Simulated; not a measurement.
# SiPH (singlet): wave-function methods side by side at distance Si1–P2 = 2.262 Å, 6-31G, part 2 of 2

Gaussian basis; 6-31G, core rule «outside noble gas», up to 10 orbitals frozen. The steps go on from the part before.

## 12. CASSCF and NEVPT2, 2 electrons in 2 orbitals

in.yaml reads:

```yaml
crystal:
  periodic: [false, false, false]
  atoms:
    - {symbol: Si, position_ang: [0.000000, -0.008515, 1.192242]}
    - {symbol: P, position_ang: [0.000000, -0.033741, -1.069617]}
    - {symbol: H, position_ang: [0.000000, 1.274108, -0.351846]}
basis:
  gaussian: {orbitals: 6-31G}
correlation: {method: sc_nevpt2, electrons: outside_noble_gas, active_space: {window: {electrons: 2, orbitals: 2}}}
```

On the command line:

```bash
dft run in.yaml --threads 1 --pin off --events-out ev --progress --plain --max-ram 4096MiB --backend cpu
```

The log of the run:

```text
Functional definition: HF
  name "HF"
  cite "Fock, Z. Phys. 61, 126 (1930) doi:10.1007/BF01340294"
  parent pbe
  exchange = exact_x
  correlation = 0
312 factors; integrals over basis functions are off by at most 2.6e-4 eV
mean field evaluation 1: about -17144.0099 eV, gradient 1.6e1 eV
mean field evaluation 2: about -17144.0131 eV, gradient 1.6e1 eV
mean field evaluation 4: about -17145.3224 eV, gradient 1.2e0 eV
mean field evaluation 8: about -17145.3393 eV, gradient 4.1e-2 eV
mean field evaluation 16: about -17144.9854 eV, gradient 6.6e0 eV
mean field -17145.33931258 eV, -630.0795982088 hartree, gradient 1.2e-6 eV, S^2 0.000000; 1 other end points of the search recorded, 0 dependent functions left out; unrestricted orbitals would lower it
reference -17145.33931258 eV, -630.0795982088 hartree; 15, 15 occupied and 13, 13 virtual orbitals, 312 factors
state -17146.09730982 eV, -630.1074540937 hartree
state -17146.09730982 eV, -630.1074540937 hartree; corrected -17148.58797324 eV, -630.1989842862 hartree
Total energy: -17148.58797324 eV, -630.1989842862 hartree
```

Wall time 0.27 s (1 thread of AMD EPYC 7R13, shared host).

From the report: 4 determinants; active occupations 1.82, 0.18.

## 13. CASSCF and MRCISD+Q, 10 electrons in 9 orbitals

in.yaml, as its differences from that of step 12:

```diff
@@ -8,2 +8,2 @@
   gaussian: {orbitals: 6-31G}
-correlation: {method: sc_nevpt2, electrons: outside_noble_gas, active_space: {window: {electrons: 2, orbitals: 2}}}
+correlation: {method: fic_mrcisd_q, electrons: outside_noble_gas, active_space: {window: {electrons: 10, orbitals: 9}, shells: [{species: H, l: s, shell: 1}, {species: P, l: s, shell: 3}, {species: P, l: p, shell: 3}, {species: Si, l: s, shell: 3}, {species: Si, l: p, shell: 3}]}}
```

The command is unchanged.

The log of the run, shortened:

```text
Functional definition: HF
  name "HF"
  cite "Fock, Z. Phys. 61, 126 (1930) doi:10.1007/BF01340294"
  parent pbe
[...]
564 factors; integrals over basis functions are off by at most 5.9e-8 eV
[...]
mean field -17145.33945525 eV, -630.0796034518 hartree, gradient 1.3e-6 eV, S^2 0.000000; 1 other end points of the search recorded, 0 dependent functions left out; unrestricted orbitals would lower it
reference -17145.33945525 eV, -630.0796034518 hartree; 15, 15 occupied and 13, 13 virtual orbitals, 564 factors
state -17148.23883167 eV, -630.1861535703 hartree
contracted CI cycle   1: correlation 0.00000000 eV, 0.0000000000 hartree, residual 6.28e0 eV
contracted CI cycle   2: correlation -0.95545667 eV, -0.0351123850 hartree, residual 1.35e0 eV
contracted CI cycle   3: correlation -0.99766601 eV, -0.0366635498 hartree, residual 3.14e-1 eV
contracted CI cycle   4: correlation -0.99994388 eV, -0.0367472600 hartree, residual 8.28e-2 eV
contracted CI cycle   5: correlation -1.00008099 eV, -0.0367522986 hartree, residual 2.00e-2 eV
contracted CI cycle   6: correlation -1.00008931 eV, -0.0367526044 hartree, residual 5.20e-3 eV
contracted CI cycle   7: correlation -1.00008985 eV, -0.0367526242 hartree, residual 1.27e-3 eV
state -17148.23883167 eV, -630.1861535703 hartree; corrected -17149.26729981 eV, -630.2239490772 hartree
Total energy: -17149.26729981 eV, -630.2239490772 hartree
Checks for a lower state left out: starts, orbital_swaps
```

Wall time 3.3 s (1 thread of AMD EPYC 7R13, shared host); peak memory 0.35 GiB.

From the report: 8,036 determinants; active occupations 1.99, 1.97, 1.95, 1.94, 1.88, 0.13, 0.06, 0.05, 0.04.

## 14. CASSCF and NEVPT2, 10 electrons in 9 orbitals

in.yaml reads:

```yaml
crystal:
  periodic: [false, false, false]
  atoms:
    - {symbol: Si, position_ang: [0.000000, -0.008515, 1.192242]}
    - {symbol: P, position_ang: [0.000000, -0.033741, -1.069617]}
    - {symbol: H, position_ang: [0.000000, 1.274108, -0.351846]}
basis:
  gaussian: {orbitals: 6-31G}
correlation: {method: sc_nevpt2, electrons: outside_noble_gas, active_space: {window: {electrons: 10, orbitals: 9}, shells: [{species: H, l: s, shell: 1}, {species: P, l: s, shell: 3}, {species: P, l: p, shell: 3}, {species: Si, l: s, shell: 3}, {species: Si, l: p, shell: 3}]}}
```

Same command.

The log of the run:

```text
Functional definition: HF
  name "HF"
  cite "Fock, Z. Phys. 61, 126 (1930) doi:10.1007/BF01340294"
  parent pbe
  exchange = exact_x
  correlation = 0
564 factors; integrals over basis functions are off by at most 5.9e-8 eV
mean field evaluation 1: about -17144.0099 eV, gradient 1.6e1 eV
mean field evaluation 2: about -17144.0132 eV, gradient 1.6e1 eV
mean field evaluation 4: about -17145.3227 eV, gradient 1.2e0 eV
mean field evaluation 8: about -17145.3394 eV, gradient 4.1e-2 eV
mean field evaluation 16: about -17144.9851 eV, gradient 6.6e0 eV
mean field -17145.33945525 eV, -630.0796034518 hartree, gradient 1.3e-6 eV, S^2 0.000000; 1 other end points of the search recorded, 0 dependent functions left out; unrestricted orbitals would lower it
reference -17145.33945525 eV, -630.0796034518 hartree; 15, 15 occupied and 13, 13 virtual orbitals, 564 factors
state -17148.23883167 eV, -630.1861535703 hartree
state -17148.23883167 eV, -630.1861535703 hartree; corrected -17148.98928939 eV, -630.2137323827 hartree
Total energy: -17148.98928939 eV, -630.2137323827 hartree
Checks for a lower state left out: starts, orbital_swaps
```

Run time: 2 s. Hardware: 1 thread of AMD EPYC 7R13, shared host.

From the report: 8,036 determinants; active occupations 1.99, 1.97, 1.95, 1.94, 1.88, 0.13, 0.06, 0.05, 0.04.

## 15. Full CI

in.yaml reads:

```yaml
crystal:
  periodic: [false, false, false]
  atoms:
    - {symbol: Si, position_ang: [0.000000, -0.008515, 1.192242]}
    - {symbol: P, position_ang: [0.000000, -0.033741, -1.069617]}
    - {symbol: H, position_ang: [0.000000, 1.274108, -0.351846]}
basis:
  gaussian: {orbitals: 6-31G}
correlation: {method: fci, electrons: outside_noble_gas}
```

On the command line:

```bash
dft run in.yaml --threads 2 --pin off --events-out ev --progress --plain --max-ram 24576MiB --backend cuda --devices 0, --max-vram 18GiB
```

The log of the run:

```text
Functional definition: HF
  name "HF"
  cite "Fock, Z. Phys. 61, 126 (1930) doi:10.1007/BF01340294"
  parent pbe
  exchange = exact_x
  correlation = 0
564 factors; integrals over basis functions are off by at most 5.9e-8 eV
mean field evaluation 1: about -17144.0099 eV, gradient 1.6e1 eV
mean field evaluation 2: about -17144.0132 eV, gradient 1.6e1 eV
mean field evaluation 4: about -17145.3225 eV, gradient 1.2e0 eV
mean field evaluation 8: about -17145.3394 eV, gradient 4.1e-2 eV
mean field evaluation 16: about -17144.9851 eV, gradient 6.6e0 eV
mean field -17145.33945525 eV, -630.0796034518 hartree, gradient 1.3e-6 eV, S^2 0.000000; 1 other end points of the search recorded, 0 dependent functions left out; unrestricted orbitals would lower it
10 core orbitals not correlated: weight in the atoms' cores, before any rotation towards them, 1.000 or more for the frozen orbitals, at most 0.000 for the correlated occupied ones
reference -17145.33945525 eV, -630.0796034518 hartree; 5, 5 occupied and 13, 13 virtual orbitals, 564 factors
state -17149.27279379 eV, -630.2241509772 hartree
Total energy: -17149.27279379 eV, -630.2241509772 hartree
```

It took 18 s on 1 × H100 (card shared with other runs) with 2 threads of AMD EPYC 7R13, shared host; peak host memory 0.77 GiB.

From the report: 36,719,424 determinants, symmetry A'.

## 16. Natural occupations

Natural occupations of the FCI state about the gap (report; correlated orbitals 1 to 10): 1.983, 1.953, 1.938, 1.929, 1.870, 0.134, 0.064, 0.050, 0.038, 0.011. The count of effectively unpaired electrons, Σ n²(2 − n)², is 0.20; a single determinant of this spin has 0.

## 17. All levels against the top one

The yardstick is full CI for this spin, exact in this basis with these frozen cores. Rows without a time are mean-field rows or come out of runs for another level: lower rungs of the coupled-cluster runs, CASSCF and MRCISD of the multireference runs, or the Hartree-Fock search. The times of RCCSD(T) include forces.

Differences are taken before rounding.

| method | energy from the lowest RHF (kJ/mol) | from FCI (kJ/mol) | time |
| --- | --- | --- | --- |
| RHF | 0.0 | +379.5 |  |
| UHF | -26.3 | +353.2 | 0.51 s |
| RMP2 | -317.5 | +62.0 |  |
| CISD | -329.6 | +49.9 | 0.36 s |
| RCCSD | -359.0 | +20.5 |  |
| RCCSD(T) | -375.2 | +4.3 | 0.48 s |
| BCCD(T) | -374.9 | +4.6 | 0.39 s |
| RCCSDT | -377.1 | +2.5 |  |
| RCCSDT(Q) | -379.2 | +0.3 | 0.87 s |
| RCCSDTQ | -379.2 | +0.3 | 9 s |
| CASSCF pair | -73.1 | +306.4 |  |
| NEVPT2 pair | -313.4 | +66.1 | 0.27 s |
| MRCISD pair | -343.1 | +36.4 |  |
| MRCISD+Q pair | -368.4 | +11.1 | 0.39 s |
| CASSCF valence | -279.8 | +99.8 |  |
| NEVPT2 valence | -352.2 | +27.4 | 2 s |
| MRCISD valence | -376.3 | +3.3 |  |
| MRCISD+Q valence | -379.0 | +0.5 | 3.3 s |
| FCI | -379.5 | 0 | 18 s (GPU) |

Some runs used a GPU and others CPU threads alone; cost is compared among the CPU runs only.

Among the levels timed on like hardware, those that no quicker one beats, quickest first: NEVPT2 pair (0.27 s, +66.1 kJ/mol); CISD (0.36 s, +49.9 kJ/mol); BCCD(T) (0.39 s, +4.6 kJ/mol); RCCSD(T) (0.48 s, +4.3 kJ/mol); RCCSDT(Q) (0.87 s, +0.3 kJ/mol); RCCSDTQ (9 s, +0.3 kJ/mol).

Not comparable, so not listed: CCSD(T) on UHF; CCSDT(Q) on UHF; CCSDTQ on UHF (they don't share determinant, frozen orbitals or solution with the rows shown, or repeat one).

## 18. What came out

The summary covers parts 1 to 2.

| quantity | value |
| --- | --- |
| FCI from the RHF energy | -3.9335 eV |
| RMP2 from FCI | +62.0 kJ/mol |
| RCCSD from FCI | +20.5 kJ/mol |
| RCCSD(T) from FCI | +4.3 kJ/mol |
| RCCSDT(Q) from FCI | +0.3 kJ/mol |
| NEVPT2 pair from FCI | +66.1 kJ/mol |
| MRCISD+Q pair from FCI | +11.1 kJ/mol |
| NEVPT2 valence from FCI | +27.4 kJ/mol |
| levels within 1 kcal/mol (43 meV) | RCCSDT, RCCSDT(Q), RCCSDTQ, MRCISD valence, MRCISD+Q valence |
| T1 diagnostic | 0.031 |
| effectively unpaired electrons | 0.20 |

In words: RCCSD(T) lands +4.3 kJ/mol from the yardstick (1.1 % of the correlation energy). One determinant dominates. Of the multireference levels listed MRCISD+Q valence comes nearest in total energy (+0.5 kJ/mol), which doesn't show that its space is the better one. These misses are within one basis, not against nature.

RCCSDTQ reaches 0.3 kJ/mol from the reference in 9 s; the quickest level in the cost chart, NEVPT2 pair, takes 0.27 s and misses by 66.1 kJ/mol.
